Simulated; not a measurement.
# SiH₃+ (singlet): inputs that go wrong

3 inputs are run for SiH₃+ (singlet) as typed; the log has to tell whether the result can be used and what must change.

Method: the settings change from run to run; program: unnamed code, Gaussian basis.

21 further runs of the same task are left out: 2 for a known fault of the program, 8 that didn't finish, 11 set aside as unsound or not needed.

**1. What is computed**

The geometry is a PBE0/def2-TZVP stationary point (not a proven minimum) of the parent state, kept for this charge and spin.

4 atoms, charge 1, spin multiplicity 1.

Atoms are counted from 1 here; the program's logs count them from 0.

Bond lengths: Si1–H2 1.492 Å, Si1–H3 1.694 Å, Si1–H4 1.694 Å. Angles: H2–Si1–H3 105.3°, H2–Si1–H4 105.3°, H3–Si1–H4 30.1°.

**2. Try 1**

Input file in.yaml:

```yaml
crystal:
  periodic: [false, false, false]
  atoms:
    - {symbol: Si, position_ang: [0.000000, 0.067650, -0.078712]}
    - {symbol: H, position_ang: [0.000000, -1.225497, -0.823444]}
    - {symbol: H, position_ang: [0.439321, -0.329762, 1.508342]}
    - {symbol: H, position_ang: [-0.439321, -0.329762, 1.508342]}
basis:
  gaussian: {orbitals: def2-SVPD, point_charges: [{charge: -0.50, position_ang: [4.194, -0.969, 0.752]}]}
total_charge: 1
correlation: {active_space: {window: {electrons: 2, orbitals: 2}, states: [{multiplicity: 1, irrep: 12, weights: [1]}]}}
```

The run is started by

```
> dft run in.yaml --threads 1 --pin off --events-out ev --progress --plain --max-ram 2393MiB
```

The program printed:

```text
Functional definition: HF
  name "HF"
  cite "Fock, Z. Phys. 61, 126 (1930) doi:10.1007/BF01340294"
  parent pbe
  exchange = exact_x
  correlation = 0
747 factors; integrals over basis functions are off by at most 2.3e-7 eV
mean field evaluation 1: about -7896.5467 eV, gradient 9.4e0 eV
mean field evaluation 2: about -7896.5463 eV, gradient 9.4e0 eV
mean field evaluation 4: about -7897.0056 eV, gradient 4.2e-1 eV
mean field evaluation 8: about -7897.0072 eV, gradient 1.6e-4 eV
mean field -7897.00722548 eV, -290.2096627526 hartree, gradient 1.1e-6 eV, S^2 0.000000; 0 other end points of the search recorded, 0 dependent functions left out
reference -7897.00722548 eV, -290.2096627526 hartree; 8, 8 occupied and 40, 40 virtual orbitals, 747 factors
Error: the irrep 12 is not accepted for these orbitals, which take A, or 1 to 1
```

Run time: 0.24 s. Hardware: 1 thread of Arm Neoverse V2, shared host.

**Diagnosis.** The run stopped with an error. The symmetry label isn't in the molecule's group. To mend it, name an irrep that the log lists.

**3. Try 2**

Input file in.yaml:

```yaml
crystal:
  periodic: [false, false, false]
  atoms:
    - {symbol: Si, position_ang: [0.000000, 0.067650, -0.078712]}
    - {symbol: H, position_ang: [0.000000, -1.225497, -0.823444]}
    - {symbol: H, position_ang: [0.439321, -0.329762, 1.508342]}
    - {symbol: H, position_ang: [-0.439321, -0.329762, 1.508342]}
basis:
  gaussian: {orbitals: "6-31G*"}
total_charge: 1
correlation: {active_space: {ras: {orbitals: [3, 0, 17], electrons: 26, max_holes: 2, max_particles: 2}, fixed_orbitals: true}}
```

The command is unchanged.

The program printed:

```text
Functional definition: HF
  name "HF"
  cite "Fock, Z. Phys. 61, 126 (1930) doi:10.1007/BF01340294"
  parent pbe
  exchange = exact_x
  correlation = 0
261 factors; integrals over basis functions are off by at most 8.3e-4 eV
mean field evaluation 1: about -7896.4680 eV, gradient 9.4e0 eV
mean field evaluation 2: about -7896.4696 eV, gradient 9.4e0 eV
mean field evaluation 4: about -7896.8973 eV, gradient 3.7e-1 eV
mean field evaluation 8: about -7896.8984 eV, gradient 2.7e-6 eV
mean field -7896.89835440 eV, -290.2056618143 hartree, gradient 9.6e-7 eV, S^2 0.000000; 0 other end points of the search recorded, 0 dependent functions left out
reference -7896.89835440 eV, -290.2056618143 hartree; 8, 8 occupied and 17, 17 virtual orbitals, 261 factors
Error: 26 electrons in 20 orbitals form no window around the highest filled level of the reference
```

It took 0.09 s on 1 thread of Arm Neoverse V2, shared host.

**Diagnosis.** The run stopped with an error. The electron count of the restricted space is wrong. Cure: count the correlated electrons again.

**4. Try 3**

Input file in.yaml:

```yaml
crystal:
  periodic: [false, false, false]
  atoms:
    - {symbol: Si, position_ang: [0.000000, 0.067650, -0.078712]}
    - {symbol: H, position_ang: [0.000000, -1.225497, -0.823444]}
    - {symbol: H, position_ang: [0.439321, -0.329762, 1.508342]}
    - {symbol: H, position_ang: [-0.439321, -0.329762, 1.508342]}
basis:
  gaussian: {orbitals: def2-mTZVP}
total_charge: 1
correlation: {active_space: {window: {electrons: 2, orbitals: 2}, states: [{multiplicity: 1, weights: []}]}}
```

Launched as before.

The program printed:

```text
Error: set 0 has no weights, but each of its states needs one positive weight
```

It took 0.03 s on 1 thread of Arm Neoverse V2, shared host.

**Diagnosis.** The run was refused. The list of states asked for (weights, spin or count) can't be met. Fix: mend what the message names.

**5. How the runs ended**

```tsv
try	level	ended	cause	time
1	CASSCF(2,2)/def2-SVPD	stopped by an error	the symmetry label isn't in the molecule's group	0.24 s
2	CISD/6-31G*	stopped by an error	the electron count of the restricted space is wrong	0.09 s
3	CASSCF(2,2)/def2-mTZVP	refused	the list of states asked for (weights, spin or count) can't be met	0.03 s
```

2 stopped by an error, 1 refused.
